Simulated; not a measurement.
2H MoSe2, treated with r²SCAN+rVV10 (PAW).

Settings: plane-wave cutoff 500 eV, 12×12×4 k mesh (along the axes of the cell as run), gaussian smearing 0.02 eV, no spin polarisation, scalar-relativistic PAW data made under PBE.

Cell (relaxed at this level):

```cif
data_Mo2Se4
_chemical_formula_sum 'Mo2 Se4'
_space_group_name_H-M_alt 'P63/mmc'
_space_group_IT_number 194
_space_group_name_Hall '-P 6c 2c'
_cell_length_a 3.30530
_cell_length_b 3.30530
_cell_length_c 13.09290
_cell_angle_alpha 90.000
_cell_angle_beta 90.000
_cell_angle_gamma 120.000
loop_
_atom_site_label
_atom_site_type_symbol
_atom_site_symmetry_multiplicity
_atom_site_Wyckoff_symbol
_atom_site_fract_x
_atom_site_fract_y
_atom_site_fract_z
_atom_site_occupancy
Mo1 Mo 2 c 0.33333 0.66667 0.25000 1
Se1 Se 4 f 0.66667 0.33333 0.12342 1
```

Q: Give the computed band gap.

A: 
- band gap = 1.01 eV (on the SCF k mesh)

Measured, for comparison: band gap 1.09 eV (room temperature, no zero-point or thermal correction, bulk 2H; as tabulated in Bastos et al. (2019), arXiv:1903.08112).

Spin–orbit coupling is not included.

Static lattice: no zero-point or thermal effects.

The result took roughly 5 core-minutes.

The program is a code for electronic structure.
